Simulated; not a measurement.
Rock-salt BaO was calculated with r²SCAN0 (PAW).

Run with plane-wave cutoff 600 eV, 8×8×8 k mesh, scalar-relativistic PAW data made under PBE.

Computed at the level's own relaxed cell.

Problem. What does this level give for the elastic constant C44, polycrystal shear modulus (Hill average), elastic constant C11, Voigt–Reuss–Hill bulk modulus, Poisson ratio and elastic constant C12?

Solution. 
- elastic constant C44: 36.1 GPa
- polycrystal shear modulus (Hill average): 38.7 GPa
- elastic constant C11: 137 GPa
- Voigt–Reuss–Hill bulk modulus: 79.6 GPa
- Poisson ratio: 0.291
- elastic constant C12: 51.0 GPa

Measured, for comparison: elastic constant C44 33.7 GPa, elastic constant C11 126 GPa, elastic constant C12 50.0 GPa (temperature not stated, not corrected to a static lattice; as tabulated in Oses et al. (2018), arXiv:1811.08464). Computed (rounded) less measured: elastic constant C44 +7 %, elastic constant C11 +9 %, elastic constant C12 +2 %. A static lattice is as a rule a little smaller and stiffer than an uncorrected measurement, which narrows the difference in the elastic constant C44, elastic constant C11, elastic constant C12 and would widen misses of the other sign.

Elastic constants are with the ions relaxed.

Spin–orbit coupling is not included.

Computed values are for the static lattice.

Computing time: very roughly 50 core-minutes.

The program is a first-principles code.
